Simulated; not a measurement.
# SiNH2+ (quintet): inputs that go wrong

4 inputs are run for SiNH2+ (quintet) as typed; the log has to tell whether the result can be used and what must change.

Computed with an electronic-structure code, Gaussian basis. Level: the settings change from run to run.

24 further runs of the same task are left out: 10 that didn't finish, 14 set aside as unsound or not needed.

### 1 What is computed

The geometry is a PBE0/def2-TZVP stationary point (not a proven minimum) of the parent state, kept for this charge and spin.

4 atoms, charge 1, spin multiplicity 5.

Atoms are counted from 1 here; the program's logs count them from 0.

Bond lengths: Si1–N2 1.849 Å, Si1–H3 1.470 Å, Si1–H4 1.470 Å. Angles: N2–Si1–H3 117.7°, N2–Si1–H4 117.7°, H3–Si1–H4 124.6°.

### 2 Attempt 1

in.yaml reads:

```yaml
crystal:
  periodic: [false, false, false]
  atoms:
    - {symbol: Si, position_ang: [0.000000, 0.000000, 0.555774]}
    - {symbol: N, position_ang: [0.000000, 0.000000, -1.292740]}
    - {symbol: H, position_ang: [0.000000, 1.301958, 1.239079]}
    - {symbol: H, position_ang: [0.000000, -1.301958, 1.239079]}
basis:
  gaussian: {orbitals: def2-SVP}
total_charge: 1
magnetization: {spin_polarized: false, initial_magnetization: 12}
hamiltonian: {pseudopotentials: {relativity: none}}
correlation: {method: mp2, electrons: outside_noble_gas}
scf: {lower_state_search: off}
output: {forces: true}
```

Run with:

```
$ dft run in.yaml --threads 1 --pin off --events-out ev --progress --plain --max-ram 2393MiB
```

Log:

```text
Functional definition: HF
  name "HF"
  cite "Fock, Z. Phys. 61, 126 (1930) doi:10.1007/BF01340294"
  parent pbe
  exchange = exact_x
  correlation = 0
these checks for a lower state are left out or cut short: starts, cluster_reference, orbital_swaps, neighbouring_geometries, increment
410 factors; integrals over basis functions are off by at most 1.1e-3 eV
mean field evaluation 1: about -9212.6794 eV, gradient 2.3e1 eV
mean field evaluation 2: about -9212.6937 eV, gradient 2.3e1 eV
mean field evaluation 4: about -9216.7637 eV, gradient 1.1e0 eV
mean field evaluation 8: about -9216.8048 eV, gradient 2.9e-3 eV
a density is far from that of the atoms, so the factors are made again for it
438 factors; integrals over basis functions are off by at most 8.0e-4 eV
mean field evaluation 16: about -9216.8050 eV, gradient 1.9e-6 eV
mean field -9216.80504305 eV, -338.7113379571 hartree, gradient 1.9e-6 eV, S^2 42.000000; 1 other end points of the search recorded, 0 dependent functions left out
reference -9216.80504305 eV, -338.7113379571 hartree; 17, 5 occupied and 25, 37 virtual orbitals, 438 factors
second order -1.49394512 eV of doubles, -0.00389005 eV of singles
the calculation of the forces begins
Total energy: -9218.30287821 eV, -338.7663823841 hartree
Atom 0 at     0.000000     0.000000     0.555774 Å, force     0.000000    -0.000000     9.804558 eV/Å
Atom 1 at     0.000000     0.000000    -1.292740 Å, force     0.000000    -0.000000   -18.996667 eV/Å
Atom 2 at     0.000000     1.301958     1.239079 Å, force    -0.000000     8.444756     4.596054 eV/Å
Atom 3 at     0.000000    -1.301958     1.239079 Å, force    -0.000000    -8.444756     4.596054 eV/Å
Dipole moment:    -0.000000     0.000000    -0.773543 e Å
Checks for a lower state left out: starts, cluster_reference, orbital_swaps, neighbouring_geometries, increment
```

Wall time 0.93 s (1 thread of Arm Neoverse V1, shared host).

**Diagnosis.** The run converged, which proves nothing about the input. Far too many unpaired electrons are asked for. Its energy belongs to the state of multiplicity 13, not to the quintet that was meant. Cure: set initial_magnetization to that of the wanted state.

### 3 Attempt 2

in.yaml reads:

```yaml
crystal:
  periodic: [false, false, false]
  atoms:
    - {symbol: Si, position_ang: [0.000000, 0.000000, 0.555774]}
    - {symbol: N, position_ang: [0.000000, 0.000000, -1.292740]}
    - {symbol: H, position_ang: [0.000000, 1.301958, 1.239079]}
    - {symbol: H, position_ang: [0.000000, -1.301958, 1.239079]}
basis:
  gaussian: {orbitals: cc-pVDZ}
total_charge: 1
magnetization: {spin_polarized: true, initial_magnetization: 5}
hamiltonian: {xc: {name: PBE}}
correlation: {method: ccsd_t, electrons: outside_noble_gas}
accuracy: high
scf: {omitted_lower_state_checks: [cluster_reference]}
```

The command is unchanged.

Log:

```text
Error: a molecule whose nuclei and cores have a total charge of 23 cannot have a net charge of 1 together with 5 unpaired electrons
```

Run time: 0.03 s. Hardware: 1 thread of Arm Neoverse V1, shared host.

**Diagnosis.** The run was refused. The number of unpaired electrons doesn't fit the electron count. To mend it, make charge and initial_magnetization agree.

### 4 Attempt 3

in.yaml reads:

```yaml
crystal:
  periodic: [false, false, false]
  atoms:
    - {symbol: Si, position_ang: [0.000000, 0.000000, 0.555774]}
    - {symbol: N, position_ang: [0.000000, 0.000000, -1.292740]}
    - {symbol: H, position_ang: [0.000000, 1.301958, 1.239079]}
    - {symbol: H, position_ang: [0.000000, -1.301958, 1.239079]}
basis:
  gaussian: {orbitals: cc-pVDZ}
total_charge: 1
magnetization: {spin_polarized: false, initial_magnetization: 4}
correlation: {active_space: {window: {electrons: 10, orbitals: 2}}}
```

The command is unchanged.

Log:

```text
Functional definition: HF
  name "HF"
  cite "Fock, Z. Phys. 61, 126 (1930) doi:10.1007/BF01340294"
  parent pbe
  exchange = exact_x
  correlation = 0
405 factors; integrals over basis functions are off by at most 1.1e-3 eV
mean field evaluation 1: about -9359.3191 eV, gradient 1.2e1 eV
mean field evaluation 2: about -9359.3224 eV, gradient 1.2e1 eV
mean field evaluation 4: about -9361.8615 eV, gradient 2.9e0 eV
mean field evaluation 8: about -9361.9922 eV, gradient 1.5e-1 eV
mean field evaluation 16: about -9355.7379 eV, gradient 1.8e0 eV
mean field evaluation 32: about -9359.4469 eV, gradient 8.9e0 eV
mean field evaluation 64: about -9357.4481 eV, gradient 8.6e0 eV
mean field -9361.99272608 eV, -344.0468868968 hartree, gradient 1.3e-6 eV, S^2 6.000000; 7 other end points of the search recorded, 0 dependent functions left out
reference -9361.99272608 eV, -344.0468868968 hartree; 13, 9 occupied and 29, 33 virtual orbitals, 405 factors
Error: 10 electrons in 2 orbitals form no window around the highest filled level of the reference
```

It took 0.85 s on 1 thread of Arm Neoverse V1, shared host.

What is wrong: The run stopped with an error. The active window can't be built from these electrons and orbitals. Cure: choose counts that fit the spin, the electrons and the basis.

### 5 Attempt 4

in.yaml reads:

```yaml
crystal:
  periodic: [false, false, false]
  atoms:
    - {symbol: Si, position_ang: [0.000000, 0.000000, 0.555774]}
    - {symbol: N, position_ang: [0.000000, 0.000000, -1.292740]}
    - {symbol: H, position_ang: [0.000000, 1.301958, 1.239079]}
    - {symbol: H, position_ang: [0.000000, -1.301958, 1.239079]}
basis:
  gaussian: {orbitals: aug-cc-pVTZ}
total_charge: 1
magnetization: {spin_polarized: false, initial_magnetization: 4}
correlation: {method: ccsdtq, electrons: all}
scf: {lower_state_search: light}
```

Launched as before.

Log:

```text
Functional definition: HF
  name "HF"
  cite "Fock, Z. Phys. 61, 126 (1930) doi:10.1007/BF01340294"
  parent pbe
  exchange = exact_x
  correlation = 0
1666 factors; integrals over basis functions are off by at most 1.9e-7 eV
mean field evaluation 1: about -9359.2492 eV, gradient 1.6e1 eV
mean field evaluation 2: about -9359.2524 eV, gradient 1.6e1 eV
mean field evaluation 4: about -9362.5378 eV, gradient 4.2e0 eV
mean field evaluation 8: about -9362.7841 eV, gradient 5.3e-1 eV
mean field evaluation 16: about -9359.2428 eV, gradient 1.6e1 eV
mean field evaluation 32: about -9356.8337 eV, gradient 2.8e-6 eV
mean field evaluation 64: about -9356.8322 eV, gradient 4.4e-1 eV
mean field evaluation 96: about -9360.3367 eV, gradient 7.2e-2 eV
mean field evaluation 128: about -9355.2816 eV, gradient 1.0e0 eV
mean field evaluation 160: about -9358.7268 eV, gradient 1.3e1 eV
mean field evaluation 192: about -9354.0499 eV, gradient 9.4e0 eV
mean field evaluation 224: about -9355.3741 eV, gradient 1.4e-3 eV
mean field -9362.78922402 eV, -344.0761576563 hartree, gradient 1.9e-6 eV, S^2 6.000000; 8 other end points of the search recorded, 0 dependent functions left out
mean field evaluation 256: about -9362.9650 eV, gradient 3.5e-1 eV
determinant -9362.78922402 eV, -344.0761576563 hartree, with singles and doubles -9371.18742604 eV, -344.3847858880 hartree
determinant -9360.33675229 eV, -343.9860309826 hartree, with singles and doubles -9368.91194766 eV, -344.3011636000 hartree
determinant -9359.42435768 eV, -343.9525010990 hartree, with singles and doubles -9368.84494884 eV, -344.2987014387 hartree
determinant -9356.83374127 eV, -343.8572977021 hartree, with singles and doubles -9366.25845730 eV, -344.2036496276 hartree
reference -9362.78922402 eV, -344.0761576563 hartree; 13, 9 occupied and 129, 133 virtual orbitals, 1666 factors
Error: with its amplitudes the run needs 7951.38 GiB of memory by its plan, which may be too low or too high, and 2.33 GiB are given
refused for memory
```

Wall time 49 s (1 thread of Arm Neoverse V1, shared host); peak memory 0.44 GiB.

What is wrong: The run was refused for memory. The method is too large for the memory allowed. To mend it, freeze cores, shrink the basis or take a lower level.

### 6 Summary

```
attempt                       level                ended                                                               cause    time
      1        MP2 on ROHF/def2-SVP            converged                       far too many unpaired electrons are asked for  0.93 s
      2             CCSD(T)/cc-pVDZ              refused     the number of unpaired electrons doesn't fit the electron count  0.03 s
      3        CASSCF(10,2)/cc-pVDZ  stopped by an error  the active window can't be built from these electrons and orbitals  0.85 s
      4  CCSDTQ on ROHF/aug-cc-pVTZ        out of memory                      the method is too large for the memory allowed    49 s
```

1 converged, 1 refused, 1 stopped by an error, 1 out of memory. The input that converges on a wrong geometry or spin is the dangerous one: no error points at it, so geometry and ⟨S²⟩ have to be checked.
